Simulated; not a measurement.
**C2H2 (acetylene): a chain of runs**

Aim: a series of 8 runs (PBE/def2-SVP, UPBE/def2-SVP) of C2H2. 

The results are computed with an electronic-structure code.

8 further runs of the same task are left out: 8 for a known fault of the program.

**Measured values to compare with.**

NIST CCCBDB quotes, for the gas: vertical ionisation energy 11.49 eV.

The runs below are set against these values where they give the same quantity.

### 1 The molecule

The species is C2H2 (4 atoms), meant as a singlet with charge 0. As SMILES, `C#C`. The shape is that of a PBE0-D4/def2-TZVP optimisation.

Bond lengths: C1–C2 1.197 Å, C1–H3 1.065 Å, C2–H4 1.065 Å. Angles: C1–C2–H4 180.0°, C2–C1–H3 180.0°.

### 2 The energy at PBE/def2-SVP (run 1)

Contents of run.yaml:

```yaml
crystal:
  periodic: [false, false, false]
  atoms:
    - {symbol: C, position_ang: [0.155500, -0.542100, 0.200400]}
    - {symbol: C, position_ang: [-0.155500, 0.542100, -0.200400]}
    - {symbol: H, position_ang: [0.432200, -1.506500, 0.556900]}
    - {symbol: H, position_ang: [-0.432200, 1.506500, -0.556900]}
basis:
  gaussian:
    orbitals: def2-SVP
hamiltonian:
  xc: pbe
output: {orbitals: {seedname: orbitals}}
```

Started as:

```console
dft run run.yaml --threads 1 --pin off --max-ram 2610MiB --events-out events.jsonl --progress --plain --runs-dir runs
```

The log of the run:

```text
Warning: RAYON_NUM_THREADS=1 ignored (pool sized by the plan → 1); use --threads N
Functional definition: PBE
  name "PBE"
  parameter kappa = 0.804
  parameter beta = 0.06672455060314922
  exchange = pbe_x(kappa = kappa, mu = beta*pi^2/3)
  correlation = pbe_c(beta = beta)
432 factors; their error is unknown
mean field evaluation 1: about -2095.1392 eV, gradient 3.9e1 eV
mean field evaluation 2: about -2093.6916 eV, gradient 4.7e1 eV
mean field evaluation 4: about -2099.6747 eV, gradient 2.0e-1 eV
mean field evaluation 8: about -2099.6618 eV, gradient 9.9e-3 eV
mean field -2099.66183550 eV, -77.1611492525 hartree, gradient 2.1e-5 eV, S^2 0.000000; 0 other end points of the search recorded, 0 dependent functions left out
reference -2099.66185544 eV, -77.1611499853 hartree; 7, 7 occupied and 31, 31 virtual orbitals, 432 factors
Total energy: -2099.66185544 eV, -77.1611499853 hartree
```

Wall time 0.28 s (1 thread of Arm Neoverse V2, shared host).

### 3 The energy at UPBE/def2-SVP (fill excite 0 0, maximum overlap yes) (run 2)

Contents of in.yaml:

```yaml
crystal:
  periodic: [false, false, false]
  atoms:
    - {symbol: C, position_ang: [0.155500, -0.542100, 0.200400]}
    - {symbol: C, position_ang: [-0.155500, 0.542100, -0.200400]}
    - {symbol: H, position_ang: [0.432200, -1.506500, 0.556900]}
    - {symbol: H, position_ang: [-0.432200, 1.506500, -0.556900]}
basis:
  gaussian: {orbitals: def2-SVP, initial_orbitals: start.molden, maximum_overlap: true}
hamiltonian: {xc: pbe}
output: {orbitals: {seedname: orbitals}}
magnetization: {spin_polarized: true}
```

Started as:

```console
dft run in.yaml --threads 1 --pin off --max-ram 2610MiB --events-out events.jsonl --progress --plain --runs-dir runs
```

The log of the run, cut to the lines that bear on the results:

```text
Warning: RAYON_NUM_THREADS=1 ignored (pool sized by the plan → 1); use --threads N
[... 6 set-up lines as earlier in the session ...]
these checks for a lower state are left out or cut short: stability, starts, cluster_reference, orbital_swaps, neighbouring_geometries, increment
432 factors; their error is unknown
mean field evaluation 1: about -2092.5572 eV, gradient 5.8e0 eV
mean field evaluation 2: about -2092.6150 eV, gradient 4.5e0 eV
mean field evaluation 4: about -2092.7192 eV, gradient 1.3e-1 eV
mean field evaluation 8: about -2092.7032 eV, gradient 3.2e-3 eV
mean field -2092.70323478 eV, -76.9054253929 hartree, gradient 1.5e-6 eV, S^2 1.001505; 0 other end points of the search recorded, 0 dependent functions left out
reference -2092.70325556 eV, -76.9054261568 hartree; 7, 7 occupied and 31, 31 virtual orbitals, 432 factors
Total energy: -2092.70325556 eV, -76.9054261568 hartree
Checks for a lower state left out: stability, starts, cluster_reference, orbital_swaps, neighbouring_geometries, increment
```

Wall time 0.32 s (1 thread of Arm Neoverse V2, shared host).

Runs 3 to 7 aren't shown in full; the table further down has their settings and results.

### 4 The doublet cation: a single-point energy at UPBE/def2-SVP (run 8)

Contents of job.yaml:

```yaml
crystal:
  periodic: [false, false, false]
  atoms:
    - {symbol: C, position_ang: [0.155500, -0.542100, 0.200400]}
    - {symbol: C, position_ang: [-0.155500, 0.542100, -0.200400]}
    - {symbol: H, position_ang: [0.432200, -1.506500, 0.556900]}
    - {symbol: H, position_ang: [-0.432200, 1.506500, -0.556900]}
basis:
  gaussian:
    orbitals: def2-SVP
total_charge: 1
magnetization:
  spin_polarized: true
  initial_magnetization: 1
hamiltonian:
  xc: pbe
```

Started as:

```console
dft run job.yaml --threads 1 --pin off --max-ram 2610MiB --events-out events.jsonl --progress --plain --runs-dir runs
```

The log of the run, cut to the lines that bear on the results:

```text
Warning: RAYON_NUM_THREADS=1 ignored (pool sized by the plan → 1); use --threads N
[... 6 set-up lines as earlier in the session ...]
432 factors; their error is unknown
mean field evaluation 1: about -2083.7534 eV, gradient 2.7e1 eV
mean field evaluation 2: about -2084.8097 eV, gradient 2.5e1 eV
mean field evaluation 4: about -2088.2349 eV, gradient 1.3e-1 eV
mean field evaluation 8: about -2088.2191 eV, gradient 6.8e-3 eV
mean field evaluation 16: about -2088.2191 eV, gradient 7.7e-6 eV
mean field evaluation 32: about -2088.2170 eV, gradient 9.5e-1 eV
mean field -2088.21913075 eV, -76.7406376093 hartree, gradient 5.9e-6 eV, S^2 0.751731; 2 other end points of the search recorded, 0 dependent functions left out
reference -2088.21915085 eV, -76.7406383479 hartree; 7, 6 occupied and 31, 32 virtual orbitals, 432 factors
Total energy: -2088.21915085 eV, -76.7406383479 hartree
```

Run time: 2.6 s. Hardware: 1 thread of Arm Neoverse V2, shared host.

### 5 Overview of the runs

```tsv
run	level	starting guess	maximum overlap	partner	energy (Eh)	wall time
1	PBE/def2-SVP	–	–	base	-77.161150	0.28 s
2	UPBE/def2-SVP (fill excite 0 0, maximum overlap yes)	ground-state orbitals	yes	excited	-76.905426	0.32 s
3	UPBE/def2-SVP	–	–	triplet	-76.944373	16 s
4	UPBE/def2-SVP (fill excite 0 2, maximum overlap yes)	ground-state orbitals	yes	excited	-76.826494	0.3 s
5	UPBE/def2-SVP (fill hole 1, maximum overlap yes)	ground-state orbitals	yes	core hole	-66.683275	1.2 s
6	UPBE/def2-SVP (fill hole 0, maximum overlap yes)	ground-state orbitals	yes	core hole	-66.681651	1.2 s
7	UPBE/def2-SVP (fill hole 4, maximum overlap yes)	ground-state orbitals	yes	valence hole	-76.551114	0.28 s
8	UPBE/def2-SVP	–	–	cation	-76.740638	2.6 s
```

### 6 Outcome

| quantity | value |
| --- | --- |
| doublet cation, run 8: total energy | -76.74064 Eh |
| doublet cation, run 8: ⟨S²⟩ | 0.752 |
| vertical ionisation energy (to the doublet cation) | 11.443 eV |
| vertical energy of the triplet above the singlet | 5.899 eV |

In words: The vertical ionisation energy comes to 11.44 eV (264 kcal/mol). The negative HOMO energy of the first species, 7.01 eV, lies 4.43 eV below that difference. The measured vertical value is 11.49 eV (NIST CCCBDB): this level is 0.05 eV (0.4 %) too low. At this shape the triplet lies 5.90 eV (136 kcal/mol) above the singlet. Spin contamination of the reference: run 4 ⟨S²⟩ = 1.00, run 2 ⟨S²⟩ = 1.00. Where it is this large, the reference is a mixture of spin states, and values that rest on it are in doubt. All runs together took 22 s, the longest 16 s.
